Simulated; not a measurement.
Te (trigonal Se type): measured values beside static-lattice DFT from the program (plane waves, PAW), each functional on its own relaxed cell.

Basis and source of the measured values:
- V: static lattice; 0 K; as given in K. Lejaeghere, V. Van Speybroeck, G. Van Oost et al., Critical reviews in solid state and materials sciences (2013), arXiv:1204.2733
- B₀, C11, C12, C13, C33, C44: temperature not stated; as given in Seho Yi, Zhili Zhu, Xiaolin Cai et al., Inorganic Chemistry (2018), arXiv:1712.00894
- gap: compiled measured gap; kind and temperature not stated; temperature not stated; as given in Manish Kothakonda, Aaron D. Kaplan, Eric B. Isaacs et al., ACS Materials Au (2022), arXiv:2208.02841

```csv
quantity,measured,PBE,r²SCAN,r²SCAN+D4
V (Å³/atom),33.30,35.17,36.45,34.90
B₀ (GPa),19.0,17.2,12.6,17.2
gap (eV),0.33,0.21,0.55,0.41
C11 (GPa),33.0,28.0,19.9,27.5
C12 (GPa),8.0,6.7,5.3,6.8
C13 (GPa),26.0,19.2,16.4,20.3
C33 (GPa),72.0,62.4,59.3,67.2
C44 (GPa),31.0,28.6,23.0,29.2
gap with spin–orbit coupling (eV),0.33,–,–,0.22
```

Errors where the measurement is reduced to the static lattice: V: PBE 5.6 %, r²SCAN 9.5 %, r²SCAN+D4 4.8 %.

Where the basis is not the static lattice, differences also hold thermal and zero-point effects, which the calculations leave out.

Weakly bound layers, chains or molecules computed without a dispersion correction, so cells and soft constants are ill determined: Te, trigonal Se type with PBE; Te, trigonal Se type with r²SCAN. All cells were relaxed under the symmetry of their starts (and spin orders); stability against distortions was not tested throughout. Scalar-relativistic: spin–orbit coupling is off unless named, which matters more the heavier the elements.

Potentials: the later of the program's two PAW sets.

The program is a plane-wave DFT code.
